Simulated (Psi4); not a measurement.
**C4H4O (furan) at B3LYP/6-31G(d) (spherical functions)**

What is the vertical ionisation energy of C4H4O (furan) at B3LYP/6-31G* (spherical functions)? 

The results are computed with Psi4 1.11.

1 further run of the same task is left out (set aside as unsound or not needed).

**What was measured.**

NIST CCCBDB quotes, for the gas: dipole moment 0.66 D.

How close the calculation comes is told below.

### 1 The structure to begin with

The species is C4H4O (9 atoms), meant as a singlet with charge 0. As SMILES, `c1ccoc1`. The coordinates come from a PBE0-D4/def2-TZVP relaxation.

Bond lengths: C1–C2 1.427 Å, C2–C3 1.353 Å, C3–O4 1.351 Å, C1–C5 1.353 Å, O4–C5 1.351 Å, C1–H6 1.078 Å, C2–H7 1.078 Å, C3–H8 1.077 Å, C5–H9 1.077 Å. Some angles: C1–C2–C3 106.0°, C2–C1–C5 106.0°, C2–C3–O4 110.5°, C3–O4–C5 107.0°, C1–C5–O4 110.5°, C1–C2–H7 127.6°, C3–C2–H7 126.5°, C2–C1–H6 127.6°, C5–C1–H6 126.5°, C2–C3–H8 133.4°.

### 2 Energy and gradient at B3LYP/6-31G(d) (spherical functions)

c4h4o.py reads:

```python
import psi4

psi4.set_memory(1600000000)
psi4.set_num_threads(1)
psi4.core.set_output_file('output.dat', False)

mol = psi4.geometry("""
0 1
C      0.53120201     1.84701831    -0.15873699
C      1.54504008    -0.47016386    -1.09528526
C     -0.00094486    -2.31453656    -0.23168042
O     -1.89161585    -1.31789500     1.16482718
C     -1.54447316     1.21150342     1.19222821
H      1.25402226     3.72861862    -0.45523502
H      3.20176297    -0.72244230    -2.25406532
H     -0.01247219    -4.33994502    -0.43595982
H     -2.91509152     2.29034806     2.24178210
units au
symmetry c1
""")

psi4.set_options({
    'reference': 'rks',
    'puream': True,
    'e_convergence': 1e-09,
    'd_convergence': 1e-08,
    'scf_type': 'pk',
    'dft_radial_points': 99,
    'dft_spherical_points': 590,
})

e_tot, wfn = psi4.gradient("b3lyp/6-31G*", return_wfn=True)
psi4.oeprop(wfn, "QUADRUPOLE", "MAYER_INDICES", "WIBERG_LOWDIN_INDICES", title="B3LYP")
print('gradient / Eh bohr^-1')
print(e_tot.np.round(6))
print(f'energy = {wfn.energy():.10f} Eh')
```

Started as:

```
$ python c4h4o.py
```

output.dat:

```text
[...]
  Running in c1 symmetry.
[...]
  Nuclear repulsion =  161.791644032132041
[...]
  Multiplicity = 1
[...]
  Nalpha       = 18
  Nbeta        = 18
[...]
    Number of basis functions: 78
[...]
   @RKS iter   1:  -229.78318418168649   -5.93444e-03   8.25412e-03 ADIIS/DIIS
[...]
   @RKS iter  12:  -230.01587128100414   -1.47793e-12   9.12728e-10 DIIS
[...]
    Orbital Energies [Eh]
    ---------------------
    Doubly Occupied:
       1A    -19.206415     2A    -10.223276     3A    -10.223265
       4A    -10.174825     5A    -10.174496     6A     -1.111766
       7A     -0.794953     8A     -0.742411     9A     -0.595738
      10A     -0.565045    11A     -0.539049    12A     -0.446858
      13A     -0.442894    14A     -0.406863    15A     -0.394287
      16A     -0.366369    17A     -0.274070    18A     -0.224509
[...]
  @RKS Final Energy:  -230.01587128100414
   => Energetics <=
    Nuclear Repulsion Energy =            161.7916440321320408
    One-Electron Energy =                -631.2966981483202744
    Two-Electron Energy =                 265.2348636218402476
    DFT Exchange-Correlation Energy =     -25.7456807866560879
    Empirical Dispersion Energy =           0.0000000000000000
    VV10 Nonlocal Energy =                  0.0000000000000000
    Total Energy =                       -230.0158712810041095
[...]
  -Total Gradient:
     Atom            X                  Y                   Z
    ------   -----------------  -----------------  -----------------
       1       -0.004544773128    -0.006763050669     0.002476886990
       2       -0.007096334094    -0.001164921825     0.004663745731
       3       -0.002355880420     0.009957567285     0.002675164766
       4        0.009585652448     0.006490774558    -0.005836143085
       5        0.005435123525    -0.007789928677    -0.004603152854
       6       -0.000982448517    -0.001943660956     0.000475513464
       7       -0.001817789256     0.000004724449     0.001236980862
       8        0.000405711991     0.001707351440    -0.000094680577
       9        0.001367510449    -0.000500881175    -0.000992281976
[...]
 Multipole Moments:
 ------------------------------------------------------------------------------------
     Multipole            Electronic (a.u.)      Nuclear  (a.u.)        Total (a.u.)
 ------------------------------------------------------------------------------------
 L = 1.  Multiply by 2.5417464519 to convert [e a0] to [Debye]
 Dipole X            :         -1.2386195            1.4060030            0.1673835
 Dipole Y            :         -0.8480776            0.9627536            0.1146760
 Dipole Z            :          0.7575558           -0.8599652           -0.1024094
 Magnitude           :                                                    0.2272785
 L = 2.  Multiply by 1.3450342976 to convert [e a0^2] to [Debye ang]
 Quadrupole XX       :        -97.1995660           76.3148319          -20.8847342
 Quadrupole XY       :         -4.5245186            3.7368737           -0.7876450
[...]
```

On the terminal:

```text
gradient / Eh bohr^-1
[[-4.545e-03 -6.763e-03  2.477e-03]
 [-7.096e-03 -1.165e-03  4.664e-03]
 [-2.356e-03  9.958e-03  2.675e-03]
 [ 9.586e-03  6.491e-03 -5.836e-03]
 [ 5.435e-03 -7.790e-03 -4.603e-03]
 [-9.820e-04 -1.944e-03  4.760e-04]
 [-1.818e-03  5.000e-06  1.237e-03]
 [ 4.060e-04  1.707e-03 -9.500e-05]
 [ 1.368e-03 -5.010e-04 -9.920e-04]]
energy = -230.0158712810 Eh
```

Wall time 22 s (1 thread of Intel Xeon Platinum 8488C (Sapphire Rapids), shared host); peak memory 0.81 GiB.

### 3 The doublet cation

c4h4o.inp reads:

```
memory 1600 MB

molecule {
  1 2
  C
  C 1 r2
  C 2 r3 1 a3
  O 3 r4 2 a4 1 d4
  C 4 r5 3 a5 2 d5
  H 1 r6 5 a6 4 d6
  H 2 r7 3 a7 4 d7
  H 3 r8 4 a8 5 d8
  H 5 r9 4 a9 3 d9

  r2 = 1.427241
  r3 = 1.353038
  a3 = 105.97175
  r4 = 1.351026
  a4 = 110.54397
  d4 = 0.02045
  r5 = 1.351125
  a5 = 106.97216
  d5 = 0.00097
  r6 = 1.07812
  a6 = 126.47466
  d6 = -179.98944
  r7 = 1.078165
  a7 = 126.47256
  d7 = -179.99805
  r8 = 1.077255
  a8 = 116.04578
  d8 = -179.9941
  r9 = 1.077245
  a9 = 116.04029
  d9 = 179.99709
  symmetry c1
  no_reorient
  no_com
}

set basis 6-31G*
set reference uks
set puream true
set e_convergence 1e-09
set d_convergence 1e-08
set scf_type pk
set dft_radial_points 99
set dft_spherical_points 590
set maxiter 200

E, wfn = gradient("b3lyp", return_wfn=True)
oeprop(wfn, "MAYER_INDICES", "QUADRUPOLE", "DIPOLE", title="B3LYP")
```

Started as:

```
$ psi4 c4h4o.inp c4h4o.out -n 1
```

c4h4o.out:

```text
[...]
  Running in c1 symmetry.
[...]
  Nuclear repulsion =  161.791667065026473
[...]
  Multiplicity = 2
[...]
  Nalpha       = 18
  Nbeta        = 17
[...]
    Number of basis functions: 78
[...]
   @UKS iter   1:  -229.58378946048745    1.93462e-01   5.89539e-03 ADIIS/DIIS
[...]
   @UKS iter  12:  -229.69661257353346   -7.65965e-11   9.68399e-09 DIIS
[...]
   @S^2 Observed:                7.593611313E-01
[...]
  @UKS Final Energy:  -229.69661257353346
   => Energetics <=
    Nuclear Repulsion Energy =            161.7916670650264734
    One-Electron Energy =                -621.6382501146731556
    Two-Electron Energy =                 255.6333781724136998
    DFT Exchange-Correlation Energy =     -25.4834076963004605
    Empirical Dispersion Energy =           0.0000000000000000
    VV10 Nonlocal Energy =                  0.0000000000000000
    Total Energy =                       -229.6966125735334572
[...]
  -Total Gradient:
     Atom            X                  Y                   Z
    ------   -----------------  -----------------  -----------------
       1       -0.000029960204    -0.052808102247    -0.039153250711
       2        0.000043064135    -0.052865635024     0.039126390355
       3       -0.000022144953     0.044816924477    -0.006231204820
       4       -0.000026673612     0.017618791884     0.000022046503
       5        0.000040403401     0.044834467410     0.006209982159
       6        0.000000102894    -0.003018653234     0.001240441565
       7        0.000001768530    -0.002993329797    -0.001221822950
       8        0.000002637280     0.002206247637    -0.004113127995
       9       -0.000009230153     0.002205494871     0.004120371711
[...]
 Multipole Moments:
 ------------------------------------------------------------------------------------
     Multipole            Electronic (a.u.)      Nuclear  (a.u.)        Total (a.u.)
 ------------------------------------------------------------------------------------
 L = 1.  Multiply by 2.5417464519 to convert [e a0] to [Debye]
 Dipole X            :          0.0003451           -0.0003779           -0.0000328
 Dipole Y            :         -1.3761138            1.9087377            0.5326239
 Dipole Z            :          0.0001001           -0.0000064            0.0000936
 Magnitude           :                                                    0.5326239
 L = 2.  Multiply by 1.3450342976 to convert [e a0^2] to [Debye ang]
 Quadrupole XX       :        -20.2194633            0.0000163          -20.2194469
 Quadrupole XY       :          0.0248550           -0.0261867           -0.0013317
[...]
```

It took 31 s on 1 thread of Intel Xeon Platinum 8488C (Sapphire Rapids), shared host; peak memory 0.83 GiB.

### 4 What came out

At B3LYP/6-31G* (spherical functions):

```
                                          quantity          value
                       singlet C4H4O: total energy  -230.01587 Eh
                      singlet C4H4O: dipole moment         0.58 D
                        singlet C4H4O: HOMO energy       -6.11 eV
                        singlet C4H4O: LUMO energy        0.63 eV
                      singlet C4H4O: HOMO–LUMO gap        6.74 eV
           singlet C4H4O: largest force on an atom     0.667 eV/Å
                      doublet cation: total energy  -229.69661 Eh
doublet cation: HOMO energy (highest over α and β)      -14.23 eV
 doublet cation: LUMO energy (lowest over α and β)      -11.26 eV
                              doublet cation: ⟨S²⟩          0.759
          doublet cation: largest force on an atom     3.382 eV/Å
vertical ionisation energy (to the doublet cation)       8.687 eV
```

**Reading.** Removing an electron at fixed nuclei costs 8.69 eV (838 kJ/mol). The largest force (singlet C4H4O) is 0.67 eV/Å: the shape isn't a stationary point for this species at this level. −ε(HOMO) before ionisation, 6.11 eV, is 2.58 eV below this ionisation energy. At B3LYP/6-31G*: Experiment gives 0.66 D for the dipole moment (NIST CCCBDB), so the computed value is 0.08 D (12 %) too low.
